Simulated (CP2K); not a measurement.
**PN (phosphorus nitride): revPBE-D3(BJ)/TZV2P-MOLOPT-PBE-GTH (core potential)**

Aim: the vertical singlet–triplet gap of PN (phosphorus nitride) at revPBE-D3(BJ)/TZV2P-MOLOPT-PBE-GTH (core potential), from 2 runs. 

The calculation is run with CP2K 2026.2.

1 further run of the same task is left out (it didn't finish).

**What was measured.**

NIST CCCBDB quotes, for the gas: dipole moment 2.75 D.

The runs below are set against these values where they give the same quantity.

### Step 1. The structure to begin with

The species is PN (2 atoms), meant as a singlet with charge 0. As SMILES, `N#P`. Geometry: the measured bond length.

Bond lengths: N1–P2 1.491 Å.

### Step 2. The energy at revPBE-D3(BJ)/TZV2P-MOLOPT-PBE-GTH (core potential)

The input, calc.inp:

```
&GLOBAL
  PROJECT calc
  RUN_TYPE ENERGY
  PRINT_LEVEL MEDIUM
&END GLOBAL

&FORCE_EVAL
  METHOD QUICKSTEP
  &DFT
    BASIS_SET_FILE_NAME BASIS_MOLOPT_UZH
    POTENTIAL_FILE_NAME POTENTIAL_UZH
    &QS
      METHOD GPW
      EPS_DEFAULT 1.0E-10
    &END QS
    &MGRID
      CUTOFF 400
      REL_CUTOFF 50
      NGRIDS 4
    &END MGRID
    &POISSON
      PERIODIC NONE
      POISSON_SOLVER MULTIPOLE
    &END POISSON
    ! SCF settings
    &SCF
      SCF_GUESS ATOMIC
      EPS_SCF 1.0E-06
      MAX_SCF 40
      &OT
        MINIMIZER DIIS
        PRECONDITIONER FULL_ALL
      &END OT
      &OUTER_SCF
        EPS_SCF 1.0E-06
        MAX_SCF 10
      &END OUTER_SCF
    &END SCF
    &XC
      &XC_FUNCTIONAL
        &PBE
          PARAMETRIZATION REVPBE
        &END PBE
      &END XC_FUNCTIONAL
      &VDW_POTENTIAL
        POTENTIAL_TYPE PAIR_POTENTIAL
        &PAIR_POTENTIAL
          TYPE DFTD3(BJ)
          PARAMETER_FILE_NAME dftd3.dat
          REFERENCE_FUNCTIONAL revPBE
          R_CUTOFF 15
        &END PAIR_POTENTIAL
      &END VDW_POTENTIAL
    &END XC
    ! extra output
    &PRINT
      &MOMENTS
        PERIODIC F
        REFERENCE COM
        MAX_MOMENT 1
      &END MOMENTS
      &MO_CUBES
        NLUMO 1
        NHOMO -1
        WRITE_CUBE F
      &END MO_CUBES
      &HIRSHFELD OFF
      &END HIRSHFELD
    &END PRINT
  &END DFT
  ! atoms, cell and kinds
  &SUBSYS
    &CELL
      ABC 7 7 8.5
      PERIODIC NONE
    &END CELL
    &COORD
      SCALED T
      N    0.50000000   0.50000000   0.41230200
      P    0.50000000   0.50000000   0.58769800
    &END COORD
    &KIND N
      BASIS_SET TZV2P-MOLOPT-PBE-GTH-q5
      POTENTIAL GTH-PBE-q5
    &END KIND
    &KIND P
      BASIS_SET TZV2P-MOLOPT-PBE-GTH-q5
      POTENTIAL GTH-PBE-q5
    &END KIND
  &END SUBSYS
&END FORCE_EVAL
```

Started as:

```
$ OMP_NUM_THREADS=1 cp2k.psmp -i calc.inp -o calc.out
```

Log:

```text
CP2K| version string:                                       CP2K version 2026.2
 CP2K| Input file name                                                  calc.inp

 GLOBAL| Basis set file name                                    BASIS_MOLOPT_UZH
 GLOBAL| Potential file name                                       POTENTIAL_UZH
 GLOBAL| Coordinate file name                                      __STD_INPUT__
 GLOBAL| Method name                                                        CP2K
 GLOBAL| Project name                                                       calc
 GLOBAL| Run type                                                         ENERGY
 GLOBAL| FFT library                                                       FFTW3
 GLOBAL| Diagonalization library                                       ScaLAPACK
 GLOBAL| Global print level                                               MEDIUM
 GLOBAL| Total number of message passing processes                             1
 GLOBAL| Number of threads for this process                                    1
 GLOBAL| CPU model name                                                  UNKNOWN

 CELL| Volume [angstrom^3]:                                           416.500000
 CELL| Vector a [angstrom]:       7.000     0.000     0.000   |a| =     7.000000
 CELL| Vector b [angstrom]:       0.000     7.000     0.000   |b| =     7.000000
 CELL| Vector c [angstrom]:       0.000     0.000     8.500   |c| =     8.500000
 CELL| Angle (b,c), alpha [degree]:                                    90.000000
 CELL| Angle (a,c), beta  [degree]:                                    90.000000
 CELL| Angle (a,b), gamma [degree]:                                    90.000000
 CELL| Numerically orthorhombic:                                             YES
 CELL| Periodicity                                                          NONE

 GENERATE|  Preliminary Number of Bonds generated:                             0
 GENERATE|  Achieved consistency in connectivity generation.

 PW_GRID| Information for grid number                                          1
 PW_GRID| Cutoff [a.u.]                                                     44.1
 PW_GRID| spherical cutoff:                                                   NO
 PW_GRID|   Bounds   1              0      49                Points:          50
 PW_GRID|   Bounds   2              0      49                Points:          50
 PW_GRID|   Bounds   3              0      49                Points:          50
 PW_GRID| Volume element (a.u.^3)  0.2249E-01     Volume (a.u.^3)      2810.6814
 PW_GRID| Grid span                                                    HALFSPACE

 DFT| Spin restricted Kohn-Sham (RKS) calculation                            RKS
 DFT| Multiplicity                                                             1
 DFT| Number of spin states                                                    1
 DFT| Charge                                                                   0
 DFT| Self-interaction correction (SIC)                                       NO
 DFT| Cutoffs: density                                              1.000000E-10
 DFT|          gradient                                             1.000000E-10
 DFT|          tau                                                  1.000000E-10
 DFT|          cutoff_smoothing_range                               0.000000E+00
 DFT| XC density smoothing                                                  NONE
 DFT| XC derivatives                                                          PW

 FUNCTIONAL| PBE:

 vdW POTENTIAL|                                                   Pair Potential
 vdW POTENTIAL|          DFT-D3 (Version 3.1)
 vdW POTENTIAL|          Potential Form: S. Grimme et al, JCP 132: 154104 (2010)
 vdW POTENTIAL|          BJ Damping: S. Grimme et al, JCC 32: 1456 (2011)
 vdW POTENTIAL|          Cutoff Radius [Bohr]:                             28.35
 vdW POTENTIAL|          s6 Scaling Factor:                               1.0000
 vdW POTENTIAL|          a1 Damping Factor:                               0.5238
 vdW POTENTIAL|          s8 Scaling Factor:                               2.3550
 vdW POTENTIAL|          a2 Damping Factor:                               3.5016
 vdW POTENTIAL|          Cutoff for CN calculation:                   0.1000E-05

 QS| Method:                                                                 GPW
 QS| Density plane wave grid type                        NON-SPHERICAL FULLSPACE
 QS| Number of grid levels:                                                    4
 QS| Density cutoff [a.u.]:                                                200.0
 QS| Multi grid cutoff [a.u.]: 1) grid level                               200.0
 QS|                           2) grid level                                66.7
 QS|                           3) grid level                                22.2
 QS|                           4) grid level                                 7.4
 QS| Grid level progression factor:                                          3.0
 QS| Relative density cutoff [a.u.]:                                        25.0
 QS| Interaction thresholds: eps_pgf_orb:                                1.0E-05
 QS|                         eps_filter_matrix:                          0.0E+00
 QS|                         eps_core_charge:                            1.0E-12
 QS|                         eps_rho_gspace:                             1.0E-10
 QS|                         eps_rho_rspace:                             1.0E-10
 QS|                         eps_gvg_rspace:                             1.0E-05
 QS|                         eps_ppl:                                    1.0E-02
[... 144 lines left out ...]
                  Iteration          Convergence                     Energy [au]
[... 9 lines left out ...]
 Energy components [Hartree]           Total Energy ::           -9.545362808313
                                        Band Energy ::           -2.055889234957
                                     Kinetic Energy ::            6.745978583144
                                   Potential Energy ::          -16.291341391457
[... 1 line left out ...]
                                        Core Energy ::          -15.540228649108
                                          XC Energy ::           -2.163003654562
                                     Coulomb Energy ::            8.157869495357
                       Total Pseudopotential Energy ::          -22.323521655049
                       Local Pseudopotential Energy ::          -23.273152293083
                    Nonlocal Pseudopotential Energy ::            0.949630638034
[... 21 lines left out ...]
                  Iteration          Convergence                     Energy [au]
[... 7 lines left out ...]
 Energy components [Hartree]           Total Energy ::           -6.295587437943
                                        Band Energy ::           -1.516045246136
                                     Kinetic Energy ::            2.372112684896
                                   Potential Energy ::           -8.667700122839
[... 1 line left out ...]
                                        Core Energy ::          -10.063435457339
                                          XC Energy ::           -1.454817777172
                                     Coulomb Energy ::            5.222665796569
                       Total Pseudopotential Energy ::          -12.496846060064
                       Local Pseudopotential Energy ::          -13.871892029905
                    Nonlocal Pseudopotential Energy ::            1.375045969840
[... 33 lines left out ...]
  Step     Update method      Time    Convergence         Total energy    Change
[... 1 line left out ...]
  Decoupling Energy:                                               0.0004201689
[... 1 line left out ...]
  Decoupling Energy:                                               0.0100426296
[... 1 line left out ...]
  Decoupling Energy:                                               0.0000142555
[... 1 line left out ...]
  Decoupling Energy:                                               0.0025250280
[... 1 line left out ...]
  Decoupling Energy:                                               0.0010143447
[... 1 line left out ...]
  Decoupling Energy:                                               0.0007352803
[... 1 line left out ...]
  Decoupling Energy:                                               0.0009091570
[... 1 line left out ...]
  Decoupling Energy:                                               0.0005991318
[... 1 line left out ...]
  Decoupling Energy:                                               0.0005941704
[... 1 line left out ...]
  Decoupling Energy:                                               0.0006885207
[... 1 line left out ...]
  Decoupling Energy:                                               0.0006074163
[... 1 line left out ...]
  Decoupling Energy:                                               0.0006710939
[... 1 line left out ...]
  Decoupling Energy:                                               0.0006172027
[... 1 line left out ...]
  Decoupling Energy:                                               0.0006227461
[... 1 line left out ...]
  Decoupling Energy:                                               0.0006234004
[... 1 line left out ...]
  Decoupling Energy:                                               0.0006192461
[... 1 line left out ...]
  Decoupling Energy:                                               0.0006220321
[... 1 line left out ...]
  Decoupling Energy:                                               0.0006221472
[... 1 line left out ...]
  Decoupling Energy:                                               0.0006209769
[... 1 line left out ...]
  Decoupling Energy:                                               0.0006225418
    20 OT DIIS     0.15E+00    0.6     0.00012206       -16.5006020342 -2.59E-07
  Decoupling Energy:                                               0.0006210438
    21 OT DIIS     0.15E+00    0.6     0.00008401       -16.5006021161 -8.20E-08
  Decoupling Energy:                                               0.0006217465
    22 OT DIIS     0.15E+00    0.6     0.00003751       -16.5006021896 -7.35E-08
  Decoupling Energy:                                               0.0006217320
    23 OT DIIS     0.15E+00    0.6     0.00002384       -16.5006022123 -2.27E-08
  Decoupling Energy:                                               0.0006216114
    24 OT DIIS     0.15E+00    0.6     0.00002529       -16.5006022188 -6.52E-09
  Decoupling Energy:                                               0.0006217642
    25 OT DIIS     0.15E+00    0.6     0.00001151       -16.5006022255 -6.71E-09
  Decoupling Energy:                                               0.0006217454
    26 OT DIIS     0.15E+00    0.6     0.00000993       -16.5006022278 -2.26E-09
  Decoupling Energy:                                               0.0006217145
    27 OT DIIS     0.15E+00    0.6     0.00000618       -16.5006022296 -1.80E-09
  Decoupling Energy:                                               0.0006218043
    28 OT DIIS     0.15E+00    0.6     0.00000768       -16.5006022299 -3.86E-10
  Decoupling Energy:                                               0.0006217207
    29 OT DIIS     0.15E+00    0.6     0.00000511       -16.5006022306 -6.24E-10
  Decoupling Energy:                                               0.0006217727
    30 OT DIIS     0.15E+00    0.6     0.00000332       -16.5006022308 -1.94E-10
  Decoupling Energy:                                               0.0006217623
    31 OT DIIS     0.15E+00    0.6     0.00000182       -16.5006022310 -2.18E-10
  Decoupling Energy:                                               0.0006217534
    32 OT DIIS     0.15E+00    0.6     0.00000207       -16.5006022311 -7.74E-11
  Decoupling Energy:                                               0.0006217656
    33 OT DIIS     0.15E+00    0.6     0.00000120       -16.5006022311 -5.37E-11
  Decoupling Energy:                                               0.0006217610
    34 OT DIIS     0.15E+00    0.6     0.00000089       -16.5006022312 -3.56E-11

  *** SCF run converged in    34 steps ***

  Electronic density on regular grids:        -10.0000000000        0.0000000000
  Core density on regular grids:                9.9999999991       -0.0000000009
  Total charge density on r-space grids:       -0.0000000009
  Total charge density g-space grids:          -0.0000000009

  Overlap energy of the core charge distribution:               0.00000040610297
  Self energy of the core charge distribution:                -41.24354044812441
  Core Hamiltonian energy:                                     10.53851045268458
  Hartree energy:                                              18.27934997910669
  Exchange-correlation energy:                                 -4.07277630803114
  Dispersion energy:                                           -0.00214631288965

  Total energy:                                               -16.50060223115096

  outer SCF iter =    1 RMS gradient =   0.89E-06 energy =        -16.5006022312
  outer SCF loop converged in   1 iterations or   34 steps

 !-----------------------------------------------------------------------------!
                     Mulliken Population Analysis

 #  Atom  Element  Kind  Atomic population                           Net charge
       1     N        1          5.294011                             -0.294011
       2     P        2          4.705989                              0.294011
 # Total charge                             10.000000                  0.000000

 !-----------------------------------------------------------------------------!

 ELECTRIC/MAGNETIC MOMENTS
  Reference Point [Bohr]              6.61404147      6.61404147      8.56269773
  Charges
    Electronic=    -10.00000000    Core=    10.00000000    Total=     0.00000000
  Dipoles are based on the traditional operator.
  Dipole moment [Debye]
    X=  0.1367873E-05 Y=  0.8916204E-05 Z=  0.2665173E+01  Total=      2.6651735

  Eigenvalues of the occupied subspace spin            1
 ---------------------------------------------
      -0.77528821     -0.44973697     -0.30041766     -0.30041758
      -0.27949732
 Fermi Energy [eV] :   -7.605509

  Using OT eigensolver for additional unoccupied orbitals spin            1
  Lowest Eigenvalues of the unoccupied subspace spin            1
 -----------------------------------------------------
 OT| Eigensolver reached convergence in 177 iterations
      -0.11867817

 HOMO - LUMO gap [eV] :    4.376112

 ENERGY| Total FORCE_EVAL ( QS ) energy [hartree]            -16.500602231150964

 MEMORY| Estimated peak process memory [MiB]                                 445

 -------------------------------------------------------------------------------
 ----                             MULTIGRID INFO                            ----
 -------------------------------------------------------------------------------
 count for grid        1:          10789          cutoff [a.u.]          200.00
 count for grid        2:           8515          cutoff [a.u.]           66.67
 count for grid        3:           5918          cutoff [a.u.]           22.22
 count for grid        4:           1407          cutoff [a.u.]            7.41
 total gridlevel count  :          26629

 -------------------------------------------------------------------------------
 -                                                                             -
 -                                T I M I N G                                  -
 -                                                                             -
 -------------------------------------------------------------------------------
 SUBROUTINE                       CALLS  ASD         SELF TIME        TOTAL TIME
                                MAXIMUM       AVERAGE  MAXIMUM  AVERAGE  MAXIMUM
 CP2K                                 1  1.0    0.051    0.051   20.575   20.575
 qs_energies                          1  2.0    0.000    0.000   20.264   20.264
 scf_env_do_scf                       1  3.0    0.000    0.000   19.409   19.409
 scf_env_do_scf_inner_loop           34  4.0    0.003    0.003   18.862   18.862
 qs_ks_update_qs_env                 35  5.0    0.000    0.000   16.942   16.942
 rebuild_ks_matrix                   34  6.0    0.000    0.000   16.940   16.940
 qs_ks_build_kohn_sham_matrix        34  7.0    0.004    0.004   16.940   16.940
 qs_vxc_create                       34  8.0    0.001    0.001   14.055   14.055
 xc_vxc_pw_create                    34  9.0    0.137    0.137   14.055   14.055
 xc_rho_set_and_dset_create          34 10.0    0.096    0.096    9.929    9.929
 fft_wrap_pw1pw2                    584 10.3    0.009    0.009    9.488    9.488
 fft_wrap_pw1pw2_200                377 11.8    0.055    0.055    9.181    9.181
 xc_functional_eval                  34 11.0    0.000    0.000    7.475    7.475
 pbe_lda_eval                        34 12.0    7.475    7.475    7.475    7.475
 fft3d_s                            585 12.3    6.421    6.421    6.432    6.432
 -------------------------------------------------------------------------------

 -------------------------------------------------------------------------------
```

Wall time 21 s (1 thread of Arm Neoverse V1, shared host); peak memory 0.43 GiB.

[end of part 1 of 2]
